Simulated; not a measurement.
**AlNH (doublet): correlated methods under varied settings at distance N2–H3 = 1.635 Å**

What do other methods and options give for AlNH (doublet) at this geometry, and how long do they take?

Method: the settings change from run to run; program: unnamed code, Gaussian basis.

18 further runs of the same task are left out: 1 for a mislabelled method, 1 for a known fault of the program, 15 that didn't finish, 1 set aside as unsound or not needed.

## Step 1: The geometry

The geometry derives from a PBE0/def2-TZVP stationary point (not a proven minimum). One bond is set to the value named and the two fragments are kept rigid.

3 atoms, charge 0, spin multiplicity 2.

Atoms are counted from 1 here; the program's logs count them from 0.

Bond lengths: Al1–N2 1.737 Å.

## Step 2: MP2 on UHF/6-31G

The input, in.yaml:

```yaml
crystal:
  periodic: [false, false, false]
  atoms:
    - {symbol: Al, position_ang: [0.000000, 0.022242, 0.647090]}
    - {symbol: N, position_ang: [0.000000, -0.117095, -1.084740]}
    - {symbol: H, position_ang: [0.000000, 1.031812, -2.248026]}
basis:
  gaussian: {orbitals: 6-31G}
magnetization: {spin_polarized: true, initial_magnetization: 1}
correlation: {method: mp2, electrons: outside_noble_gas}
```

The run is started by

```
dft run in.yaml --threads 1 --pin off --events-out ev --progress --plain --max-ram 2393MiB
```

Log, cut to the lines that bear on the results:

```text
Functional definition: HF
  name "HF"
  cite "Fock, Z. Phys. 61, 126 (1930) doi:10.1007/BF01340294"
  parent pbe
[...]
302 factors; integrals over basis functions are off by at most 2.0e-4 eV
[...]
mean field -8075.00822894 eV, -296.7510789762 hartree, gradient 2.6e-6 eV, S^2 1.326296; 24 other end points of the search recorded, 0 dependent functions left out
6 core orbitals not correlated: weight in the atoms' cores, before any rotation towards them, 1.000 or more for the frozen orbitals, at most 0.000 for the correlated occupied ones
reference -8075.00822894 eV, -296.7510789762 hartree; 5, 4 occupied and 13, 14 virtual orbitals, 302 factors
second order -2.67076421 eV of doubles, -0.00000000 eV of singles
Total energy: -8077.67899314 eV, -296.8492277506 hartree
```

Run time: 1.3 s. Hardware: 1 thread of Arm Neoverse V1, shared host.

From the report: ⟨S²⟩ of the determinant 1.326 (pure doublet: 0.75). The determinant is far from a pure spin state, so its energy mixes those of several spin states (harmless only where they are near-degenerate, as at dissociation).

## Step 3: CCSDT(Q) on ROHF/6-31G

Edit in.yaml of step 2 so:

```diff
@@ -8,3 +8,5 @@
   gaussian: {orbitals: 6-31G}
-magnetization: {spin_polarized: true, initial_magnetization: 1}
-correlation: {method: mp2, electrons: outside_noble_gas}
+magnetization: {spin_polarized: false, initial_magnetization: 1}
+correlation: {method: ccsdt_q, electrons: all}
+accuracy: high
+scf: {omitted_lower_state_checks: [cluster_reference]}
```

Same command.

Log, cut to the lines that bear on the results:

```text
Functional definition: HF
  name "HF"
  cite "Fock, Z. Phys. 61, 126 (1930) doi:10.1007/BF01340294"
  parent pbe
[...]
538 factors; integrals over basis functions are off by at most 3.3e-9 eV
[...]
mean field -8074.47171721 eV, -296.7313625341 hartree, gradient 1.3e-8 eV, S^2 0.750000; 10 other end points of the search recorded, 0 dependent functions left out
reference -8074.47171721 eV, -296.7313625341 hartree; 11, 10 occupied and 13, 14 virtual orbitals, 538 factors
second order -3.64596762 eV of doubles, -0.02052915 eV of singles
cycle   1  -4.02025165 eV  change   -3.5e-1 eV  update   1.0e-1
[...]
cycle  44  -4.66429702 eV  change   -1.2e-9 eV  update   1.4e-9
perturbative correction -0.01934610 eV, -0.0007109561 hartree
WARN: in the space of 8 natural orbitals, full CI finds another state of this spin 0.230 eV below this run's state, or below the method's energy where it doesn't find this run's state
Total energy: -8079.15536033 eV, -296.9034832440 hartree
Checks for a lower state left out: cluster_reference
```

It took 28 s on 1 thread of Arm Neoverse V1, shared host; peak memory 0.66 GiB.

From the report: correlation -4.6836 eV; T1 0.025; largest double amplitude 0.10. The report marks this result as in doubt.

## Step 4: MRCISD+Q(relaxed)(9,6)/6-31G

Edit in.yaml of step 3 so:

```diff
@@ -9,4 +9,2 @@
 magnetization: {spin_polarized: false, initial_magnetization: 1}
-correlation: {method: ccsdt_q, electrons: all}
-accuracy: high
-scf: {omitted_lower_state_checks: [cluster_reference]}
+correlation: {method: fic_mrcisd_q_relaxed, electrons: outside_noble_gas, active_space: {window: {electrons: 9, orbitals: 6}}}
```

Same command.

Log, cut to the lines that bear on the results:

```text
Functional definition: HF
  name "HF"
  cite "Fock, Z. Phys. 61, 126 (1930) doi:10.1007/BF01340294"
  parent pbe
[...]
302 factors; integrals over basis functions are off by at most 2.0e-4 eV
[...]
mean field -8074.47151331 eV, -296.7313550409 hartree, gradient 2.3e-6 eV, S^2 0.750000; 10 other end points of the search recorded, 0 dependent functions left out
reference -8074.47151331 eV, -296.7313550409 hartree; 11, 10 occupied and 13, 14 virtual orbitals, 302 factors
state -8075.86642144 eV, -296.7826169691 hartree
contracted CI cycle   1: correlation 0.00000000 eV, 0.0000000000 hartree, residual 1.25e1 eV
contracted CI cycle   2: correlation -2.59972431 eV, -0.0955381062 hartree, residual 3.34e0 eV
contracted CI cycle   3: correlation -2.81987782 eV, -0.1036285985 hartree, residual 1.54e0 eV
contracted CI cycle   4: correlation -2.88721779 eV, -0.1061032969 hartree, residual 6.33e-1 eV
[...]
contracted CI cycle  11: correlation -3.90945989 eV, -0.1436700011 hartree, residual 4.89e-3 eV
contracted CI cycle  12: correlation -3.90946059 eV, -0.1436700269 hartree, residual 2.49e-3 eV
contracted CI cycle  13: correlation -3.90946080 eV, -0.1436700345 hartree, residual 1.29e-3 eV
contracted CI cycle  14: correlation -3.90946085 eV, -0.1436700363 hartree, residual 5.65e-4 eV
contracted CI cycle  15: correlation -3.90946086 eV, -0.1436700366 hartree, residual 2.28e-4 eV
state -8074.92032909 eV, -296.7478487165 hartree; corrected -8079.33629942 eV, -296.9101326329 hartree
state -8074.92032909 eV, -296.7478487165 hartree; corrected -8079.33629942 eV, -296.9101326329 hartree
the orbitals are reached from a further start. From the first start the search ends at -8075.86641360 eV, -296.7826166808 hartree
WARN: the results are in doubt because another end's mean lies 0.946 eV lower, and its corrected mean 0.312 eV higher
Total energy: -8079.33629942 eV, -296.9101326329 hartree
In doubt: another end's mean lies 0.946 eV lower, and its corrected mean 0.312 eV higher
```

It took 1.9 s on 1 thread of Arm Neoverse V1, shared host.

From the report: 44 determinants; active occupations 2.00, 2.00, 1.94, 1.94, 1.04, 0.08. Mind the lines of doubt at the end of the log.

## Step 5: CCSDT(Q)/6-31G*

The input, in.yaml:

```yaml
crystal:
  periodic: [false, false, false]
  atoms:
    - {symbol: Al, position_ang: [0.000000, 0.022242, 0.647090]}
    - {symbol: N, position_ang: [0.000000, -0.117095, -1.084740]}
    - {symbol: H, position_ang: [0.000000, 1.031812, -2.248026]}
basis:
  gaussian: {orbitals: "6-31G*"}
magnetization: {spin_polarized: true, initial_magnetization: 1}
hamiltonian: {xc: {name: r2SCAN}}
correlation: {method: ccsdt_q, electrons: valence, diis_vectors: 1}
accuracy: high
scf: {lower_state_search: off}
```

The command is unchanged.

Log, cut to the lines that bear on the results:

```text
Functional definition: r2SCAN
  name "r2SCAN"
  cite "Furness, Kaplan, Ning, Perdew & Sun, J. Phys. Chem. Lett. 11, 8208 (2020) doi:10.1021/acs.jpclett.0c02405"
  cite "Furness, Kaplan, Ning, Perdew & Sun, J. Phys. Chem. Lett. 11, 9248 (2020) doi:10.1021/acs.jpclett.0c03077"
  parent r2scan
[...]
666 factors; integrals over basis functions are off by at most 3.1e-9 eV
[...]
mean field -8096.35420916 eV, -297.5355292805 hartree, gradient 3.1e-8 eV, S^2 0.810071; 0 other end points of the search recorded, 0 dependent functions left out
6 core orbitals not correlated: weight in the atoms' cores, before any rotation towards them, 1.000 or more for the frozen orbitals, at most 0.000 for the correlated occupied ones
reference -8074.53435386 eV, -296.7336643884 hartree; 5, 4 occupied and 25, 26 virtual orbitals, 666 factors
second order -6.50324713 eV of doubles, -0.31922070 eV of singles
cycle   1  -6.29138258 eV  change    5.4e-1 eV  update   1.5e-1
[...]
cycle 133  -7.33427786 eV  change   4.0e-10 eV  update   1.1e-9
perturbative correction -0.05692445 eV, -0.0020919348 hartree
Total energy: -8081.92555616 eV, -297.0052860630 hartree
Checks for a lower state left out: stability, starts, cluster_reference, orbital_swaps, neighbouring_geometries, increment
```

Run time: 35 s. Hardware: 1 thread of Arm Neoverse V1, shared host; peak memory 0.26 GiB.

From the report: ⟨S²⟩ of the determinant 0.810 (pure doublet: 0.75); correlation -7.3912 eV; T1 0.017; largest double amplitude 0.09. The orbitals are Kohn-Sham ones, so correlation energy and T1 don't compare with those on Hartree-Fock orbitals.

## Step 6: CASCI(9,5)/def2-SVP

The input, in.yaml:

```yaml
crystal:
  periodic: [false, false, false]
  atoms:
    - {symbol: Al, position_ang: [0.000000, 0.022242, 0.647090]}
    - {symbol: N, position_ang: [0.000000, -0.117095, -1.084740]}
    - {symbol: H, position_ang: [0.000000, 1.031812, -2.248026]}
basis:
  gaussian: {orbitals: def2-SVP, fitting: {mean_field: def2-universal-jkfit}}
magnetization: {spin_polarized: false, initial_magnetization: 1}
correlation: {active_space: {window: {electrons: 9, orbitals: 5}, fixed_orbitals: true, states: [{multiplicity: 2, weights: [1, 0.5, 1]}], root: 1}}
```

The command is unchanged.

Log, cut to the lines that bear on the results:

```text
Functional definition: HF
  name "HF"
  cite "Fock, Z. Phys. 61, 126 (1930) doi:10.1007/BF01340294"
  parent pbe
[...]
223 factors; integrals over basis functions are off by at most 5.2e-1 eV
[...]
mean field -8072.25890937 eV, -296.6500433456 hartree, gradient 8.5e-7 eV, S^2 0.750000; 12 other end points of the search recorded, 0 dependent functions left out
reference -8072.25890937 eV, -296.6500433456 hartree; 11, 10 occupied and 26, 27 virtual orbitals, 223 factors
state -8072.25890937 eV, -296.6500433456 hartree
state -8071.88970048 eV, -296.6364751692 hartree
state -8068.37567225 eV, -296.5073370136 hartree
Total energy: -8071.88970048 eV, -296.6364751692 hartree
```

Wall time 0.93 s (1 thread of Arm Neoverse V1, shared host).


## Step 7: CCSDT(Q)/def2-SVP

The input, in.yaml:

```yaml
crystal:
  periodic: [false, false, false]
  atoms:
    - {symbol: Al, position_ang: [0.000000, 0.022242, 0.647090]}
    - {symbol: N, position_ang: [0.000000, -0.117095, -1.084740]}
    - {symbol: H, position_ang: [0.000000, 1.031812, -2.248026]}
basis:
  gaussian: {orbitals: def2-SVP}
magnetization: {spin_polarized: true, initial_magnetization: 1}
hamiltonian: {xc: {name: PBE}, pseudopotentials: {relativity: scalar}}
correlation: {method: ccsdt_q, electrons: outside_noble_gas}
output: {forces: true}
```

Launched as before.

Log, cut to the lines that bear on the results:

```text
Functional definition: PBE
  name "PBE"
  cite "Perdew, Burke & Ernzerhof, Phys. Rev. Lett. 77, 3865 (1996) doi:10.1103/PhysRevLett.77.3865"
  parent pbe
[...]
616 factors; integrals over basis functions are off by at most 1.8e-7 eV
[...]
mean field -8101.38016696 eV, -297.7202298231 hartree, gradient 9.1e-6 eV, S^2 0.769492; 6 other end points of the search recorded, 0 dependent functions left out
6 core orbitals not correlated: weight in the atoms' cores, before any rotation towards them, 1.000 or more for the frozen orbitals, at most 0.000 for the correlated occupied ones
reference -8082.68598773 eV, -297.0332314078 hartree; 5, 4 occupied and 26, 27 virtual orbitals, 616 factors
second order -6.97994255 eV of doubles, -0.47059986 eV of singles
cycle   1  -6.55036209 eV  change    9.1e-1 eV  update   1.7e-1
[...]
cycle  28  -7.70849215 eV  change    2.5e-7 eV  update   1.4e-7
perturbative correction -0.06360873 eV, -0.0023375777 hartree
[...]
Total energy: -8090.45808862 eV, -297.3188508472 hartree
Relativity: scalar
Atom 0 at     0.000000     0.022242     0.647090 Å, force     0.000000     0.272127     0.940547 eV/Å
Atom 1 at     0.000000    -0.117095    -1.084740 Å, force    -0.000000     2.623748    -4.168792 eV/Å
Atom 2 at     0.000000     1.031812    -2.248026 Å, force    -0.000000    -2.895875     3.228245 eV/Å
Dipole moment:    -0.000000     0.103433     0.188393 e Å
```

Run time: 95 s. Hardware: 1 thread of Arm Neoverse V1, shared host; peak memory 0.86 GiB.

From the report: ⟨S²⟩ of the determinant 0.769 (pure doublet: 0.75); correlation -7.7721 eV; T1 0.022; largest double amplitude 0.10. The orbitals are Kohn-Sham ones, so correlation energy and T1 don't compare with those on Hartree-Fock orbitals.

## Step 8: The runs in one table

Where basis and cores are those of an earlier FCI/6-31G run (-8079.3904 eV), and the state is the same kind, the miss against it is given. † marks a result that the program doubts.

```csv
level,correlated,functions,energy (eV),from FCI (meV),time
MP2 on UHF/6-31G,outside noble gas,24,-8077.6790,1711.5,1.3 s
CCSDT(Q) on ROHF/6-31G †,all,24,-8079.1554,,28 s
"MRCISD+Q(relaxed)(9,6)/6-31G †",outside noble gas,24,-8079.3363,54.2,1.9 s
CCSDT(Q)/6-31G* (on r2SCAN orbitals),valence,36,-8081.9256,,35 s
"CASCI(9,5)/def2-SVP (excited root 1 of an average)",,37,-8071.8897,,0.93 s
"CCSDT(Q)/def2-SVP (on PBE orbitals, relativity set)",outside noble gas,37,-8090.4581,,95 s
```

## Step 9: Results

| quantity | value |
| --- | --- |
| runs | 6 |
| quickest | CASCI(9,5)/def2-SVP (excited root 1 of an average), 0.93 s |
| slowest | CCSDT(Q)/def2-SVP (on PBE orbitals, relativity set), 95 s |

In words: Total energies in different bases, with other cores or another treatment of relativity can't be set against each other. CCSDT(Q)/def2-SVP (on PBE orbitals, relativity set) took 102 times as long as CASCI(9,5)/def2-SVP (excited root 1 of an average); the jobs differ in more than the method. Among the correlated runs with a miss given, it spans +54 to +1711 meV.
